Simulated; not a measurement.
# C₂H₄OS: a spread of methods and bases, part 2 of 2

Gaussian basis; the settings change from run to run. The steps go on from the part before.

## 7. B2PLYP/6-31G

Set apart from the defaults: charge +1, multiplicity 2, coordinates scaled by 0.92.

File in.yaml:

```yaml
crystal:
  periodic: [false, false, false]
  atoms:
    - {symbol: C, position_ang: [0.019197, 0.965430, -0.019389]}
    - {symbol: C, position_ang: [0.287830, -0.384322, -0.139829]}
    - {symbol: O, position_ang: [1.192574, -0.803040, -0.606886]}
    - {symbol: S, position_ang: [-0.906948, -1.329246, 0.491275]}
    - {symbol: H, position_ang: [0.801158, 1.488754, -0.361883]}
    - {symbol: H, position_ang: [-0.161458, 1.201759, 0.940235]}
    - {symbol: H, position_ang: [-0.803218, 1.195909, -0.549471]}
    - {symbol: H, position_ang: [-0.344221, -2.387869, 0.194705]}
basis:
  gaussian: {orbitals: 6-31G}
total_charge: 1
magnetization: {spin_polarized: true, initial_magnetization: 1}
hamiltonian: {xc: {name: B2PLYP}}
output: {forces: true}
```

Command:

```bash
$ dft run in.yaml --threads 4 --pin off --events-out ev --progress --plain --max-ram 10444MiB
```

Standard output (excerpt; [...] marks lines left out):

```text
Functional definition: B2PLYP
  name "B2PLYP"
  cite "Grimme, J. Chem. Phys. 124, 034108 (2006) doi:10.1063/1.2148954"
  cite "Becke, Phys. Rev. A 38, 3098 (1988) doi:10.1103/PhysRevA.38.3098"
  cite "Lee, Yang & Parr, Phys. Rev. B 37, 785 (1988) doi:10.1103/PhysRevB.37.785"
[...]
597 factors; integrals over basis functions are off by at most 2.0e-4 eV
[...]
mean field -14993.14957061 eV, -550.9880839981 hartree, gradient 2.6e-6 eV, S^2 0.761912; 4 other end points of the search recorded, 0 dependent functions left out
8 core orbitals not correlated: weight in the atoms' cores, before any rotation towards them, 1.000 or more for the frozen orbitals, at most 0.000 for the correlated occupied ones
reference -14993.14968866 eV, -550.9880883366 hartree; 12, 11 occupied and 28, 29 virtual orbitals, 597 factors
second order -11.01482276 eV of doubles, -0.00000000 eV of singles
[...]
Total energy: -14996.12369081 eV, -551.0973808996 hartree
Atom 0 at     0.019197     0.965430    -0.019389 Å, force     0.236865     2.099958    -0.108314 eV/Å
Atom 1 at     0.287830    -0.384322    -0.139829 Å, force    -8.539768     4.467785     4.449842 eV/Å
Atom 2 at     1.192574    -0.803040    -0.606886 Å, force    13.393871    -6.305806    -6.920307 eV/Å
Atom 3 at    -0.906948    -1.329246     0.491275 Å, force    -5.994023    -0.096632     3.172326 eV/Å
Atom 4 at     0.801158     1.488754    -0.361883 Å, force     2.986250     2.457119    -1.302052 eV/Å
Atom 5 at    -0.161458     1.201759     0.940235 Å, force    -0.610110     0.994215     3.796177 eV/Å
Atom 6 at    -0.803218     1.195909    -0.549471 Å, force    -3.198276     0.993676    -2.178261 eV/Å
Atom 7 at    -0.344221    -2.387869     0.194705 Å, force     1.725191    -4.610316    -0.909412 eV/Å
Dipole moment:    -0.055430     0.088023     0.017705 e Å
```

Run time: 3 s. Hardware: 4 threads of Intel Xeon Platinum 8259CL at 2.50GHz, shared host.

Largest force 16.342 eV/Å, ⟨S²⟩ 0.762.

## 8. r2SCAN50/6-31++G**

Options: charge +1, multiplicity 2, atoms shaken by 0.03 Å, D4 dispersion, the search for lower states set to off.

File in.yaml:

```yaml
crystal:
  periodic: [false, false, false]
  atoms:
    - {symbol: C, position_ang: [0.026795, 1.059580, -0.005374]}
    - {symbol: C, position_ang: [0.304496, -0.397649, -0.168312]}
    - {symbol: O, position_ang: [1.292434, -0.848465, -0.644615]}
    - {symbol: S, position_ang: [-1.012391, -1.475691, 0.513929]}
    - {symbol: H, position_ang: [0.879297, 1.595672, -0.420956]}
    - {symbol: H, position_ang: [-0.235215, 1.296277, 1.054974]}
    - {symbol: H, position_ang: [-0.841878, 1.337254, -0.614721]}
    - {symbol: H, position_ang: [-0.396067, -2.599043, 0.211238]}
basis:
  gaussian: {orbitals: "6-31++G**"}
total_charge: 1
magnetization: {spin_polarized: true, initial_magnetization: 1}
hamiltonian: {xc: {name: r2SCAN50}, dispersion: d4}
scf: {lower_state_search: off}
```

Same command.

Standard output (excerpt; [...] marks lines left out):

```text
Functional definition: r2SCAN50
  name "r2SCAN50"
  cite "Bursch, Neugebauer, Ehlert & Grimme, J. Chem. Phys. 156, 134105 (2022) doi:10.1063/5.0086040"
  cite "Furness, Kaplan, Ning, Perdew & Sun, J. Phys. Chem. Lett. 11, 8208 (2020) doi:10.1021/acs.jpclett.0c02405"
  cite "Furness, Kaplan, Ning, Perdew & Sun, J. Phys. Chem. Lett. 11, 9248 (2020) doi:10.1021/acs.jpclett.0c03077"
  parent r2scan
[...]
1136 factors; their error is unknown
[...]
mean field -15006.84286896 eV, -551.4913034310 hartree, gradient 4.8e-6 eV, S^2 0.777823; 0 other end points of the search recorded, 0 dependent functions left out
reference -15006.84288668 eV, -551.4913040819 hartree; 20, 19 occupied and 84, 85 virtual orbitals, 1136 factors
Total energy: -15006.88076373 eV, -551.4926960378 hartree
Checks for a lower state left out: stability, starts, cluster_reference, orbital_swaps, neighbouring_geometries, increment
```

It took 2.5 s on 4 threads of Intel Xeon Platinum 8259CL at 2.50GHz, shared host; peak memory 0.26 GiB.

⟨S²⟩ 0.778.

## 9. wB97/6-31++G**

File in.yaml:

```yaml
crystal:
  periodic: [false, false, false]
  atoms:
    - {symbol: C, position_ang: [0.020866, 1.049381, -0.021075]}
    - {symbol: C, position_ang: [0.312859, -0.417741, -0.151988]}
    - {symbol: O, position_ang: [1.296277, -0.872869, -0.659659]}
    - {symbol: S, position_ang: [-0.985814, -1.444833, 0.533995]}
    - {symbol: H, position_ang: [0.870824, 1.618211, -0.393352]}
    - {symbol: H, position_ang: [-0.175497, 1.306260, 1.021995]}
    - {symbol: H, position_ang: [-0.873063, 1.299901, -0.597251]}
    - {symbol: H, position_ang: [-0.374154, -2.595509, 0.211636]}
basis:
  gaussian: {orbitals: "6-31++G**"}
hamiltonian: {xc: {name: wB97}}
output: {forces: true}
```

The command is unchanged.

Standard output (excerpt; [...] marks lines left out):

```text
Functional definition: wB97
  name "wB97"
  cite "Chai & Head-Gordon, J. Chem. Phys. 128, 084106 (2008) doi:10.1063/1.2834918"
  cite "Becke, J. Chem. Phys. 107, 8554 (1997) doi:10.1063/1.475007"
[...]
  # The coefficients of nought are those of the uniform gas.
[...]
      + integral(e_c_pw_opposite_spin*poly(b97_u_opposite, 1, cos1, cos2, cos3, cos4))
1033 factors; their error is unknown
361 factors; integrals over basis functions are off by at most 3.2e-5 eV
[...]
mean field -15020.61063859 eV, -551.9972596326 hartree, gradient 3.5e-5 eV, S^2 0.000000; 0 other end points of the search recorded, 0 dependent functions left out
[...]
reference -15020.61062083 eV, -551.9972589798 hartree; 20, 20 occupied and 84, 84 virtual orbitals, 1033 factors
Total energy: -15020.61062083 eV, -551.9972589798 hartree
Atom 0 at     0.020866     1.049381    -0.021075 Å, force    -0.029890     0.182818     0.001881 eV/Å
Atom 1 at     0.312859    -0.417741    -0.151988 Å, force    -0.882525     0.228466     0.467244 eV/Å
Atom 2 at     1.296277    -0.872869    -0.659659 Å, force     0.847146    -0.445920    -0.439967 eV/Å
Atom 3 at    -0.985814    -1.444833     0.533995 Å, force     0.126651    -0.173644    -0.069279 eV/Å
Atom 4 at     0.870824     1.618211    -0.393352 Å, force     0.113542     0.075923    -0.049695 eV/Å
Atom 5 at    -0.175497     1.306260     1.021995 Å, force    -0.006993     0.023898     0.121098 eV/Å
Atom 6 at    -0.873063     1.299901    -0.597251 Å, force    -0.089016     0.022445    -0.073849 eV/Å
Atom 7 at    -0.374154    -2.595509     0.211636 Å, force    -0.078915     0.086014     0.042566 eV/Å
Dipole moment:    -0.256778     0.239871     0.124809 e Å
```

Wall time 2.8 s (4 threads of Intel Xeon Platinum 8259CL at 2.50GHz, shared host).

Largest force 1.054 eV/Å, dipole 1.79 D.

## 10. B2GP-PLYP/x2c-TZVPPall

Set apart from the defaults: a point charge of 0.50 e beside it.

Changes to in.yaml since step 9:

```diff
@@ -12,4 +12,4 @@
 basis:
-  gaussian: {orbitals: "6-31++G**"}
-hamiltonian: {xc: {name: wB97}}
+  gaussian: {orbitals: x2c-TZVPPall, point_charges: [{charge: 0.50, position_ang: [4.166, 0.199, -0.910]}]}
+hamiltonian: {xc: {name: B2GP-PLYP}}
 output: {forces: true}
```

Same command.

Standard output (excerpt; [...] marks lines left out):

```text
Functional definition: B2GP-PLYP
  name "B2GP-PLYP"
  cite "Karton, Tarnopolsky, Lamère, Schatz & Martin, J. Phys. Chem. A 112, 12868 (2008) doi:10.1021/jp801805p"
  cite "Becke, Phys. Rev. A 38, 3098 (1988) doi:10.1103/PhysRevA.38.3098"
  cite "Lee, Yang & Parr, Phys. Rev. B 37, 785 (1988) doi:10.1103/PhysRevB.37.785"
[...]
1150 factors; integrals over basis functions are off by at most 9.0e-4 eV
[...]
mean field -15038.78276714 eV, -552.6650730392 hartree, gradient 3.4e-6 eV, S^2 0.000000; 0 other end points of the search recorded, 0 dependent functions left out
8 core orbitals not correlated: weight in the atoms' cores, before any rotation towards them, 1.000 or more for the frozen orbitals, at most 0.000 for the correlated occupied ones
reference -15038.78287581 eV, -552.6650770330 hartree; 12, 12 occupied and 171, 171 virtual orbitals, 1150 factors
second order -23.24110554 eV of doubles, -0.00000000 eV of singles
[...]
Total energy: -15047.14967381 eV, -552.9725511880 hartree
Relativity: scalar
Atom 0 at     0.020866     1.049381    -0.021075 Å, force    -0.047012     0.207404     0.028031 eV/Å
Atom 1 at     0.312859    -0.417741    -0.151988 Å, force    -0.925218     0.076512     0.455376 eV/Å
Atom 2 at     1.296277    -0.872869    -0.659659 Å, force     0.966015    -0.165161    -0.356554 eV/Å
Atom 3 at    -0.985814    -1.444833     0.533995 Å, force     0.223785    -0.070972    -0.124675 eV/Å
Atom 4 at     0.870824     1.618211    -0.393352 Å, force    -0.146339    -0.033282     0.043396 eV/Å
Atom 5 at    -0.175497     1.306260     1.021995 Å, force     0.032520    -0.037715    -0.165898 eV/Å
Atom 6 at    -0.873063     1.299901    -0.597251 Å, force     0.159752    -0.029622     0.082825 eV/Å
Atom 7 at    -0.374154    -2.595509     0.211636 Å, force    -0.095333     0.156342     0.044595 eV/Å
Dipole moment:    -0.452334     0.196938     0.192528 e Å
```

It took 7 s on 4 threads of Intel Xeon Platinum 8259CL at 2.50GHz, shared host; peak memory 0.62 GiB.

Largest force 1.043 eV/Å, dipole 2.54 D.

## 11. The runs in one table

| level | charge | multiplicity | geometry | functions | energy (eV) | time |
| --- | --- | --- | --- | --- | --- | --- |
| B2PLYP/def2-mTZVPP | 0 | 1 | shaken | 109 | -15012.174 | 1.4 s |
| HF/6-31G | 0 | 1 | relaxed | 48 | -14975.057 | 0.4 s |
| wB97/def2-TZVPD | 0 | 1 | shaken | 196 | -15018.447 | 4.7 s |
| B97/6-31++G** | 1 | 2 | relaxed | 104 | -15008.753 | 3 s |
| B2GP-PLYP/def2-TZVPP | 0 | 3 | relaxed | 191 | -15010.567 | 13 s |
| B2PLYP/6-31G | 1 | 2 | scaled | 48 | -14996.124 | 3 s |
| r2SCAN50/6-31++G** | 1 | 2 | shaken | 104 | -15006.881 | 2.5 s |
| wB97/6-31++G** | 0 | 1 | relaxed | 104 | -15020.611 | 2.8 s |
| B2GP-PLYP/x2c-TZVPPall | 0 | 1 | relaxed, point charge | 191 | -15047.150 | 7 s |

## 12. Outcome

What follows sums up all 2 parts.

```
                                         quantity                       value
                                             runs                           9
                                         quickest             HF/6-31G, 0.4 s
                                          slowest  B2GP-PLYP/def2-TZVPP, 13 s
spread of total energies, same state and geometry                     45.6 eV
                  dipole, same state and geometry              1.79 to 1.94 D
```

**Reading.** B2GP-PLYP/def2-TZVPP took 31 times as long as HF/6-31G. The jobs differ in tasks and options as well as level. The totals spread over 46 eV; they can't be compared across methods or bases. At the PBE0-D4/def2-TZVP geometry and in the same state, runs without warnings or point charges leave forces up to 1.51 eV/Å (HF/6-31G), against 9.3 eV/Å where the atoms were moved.
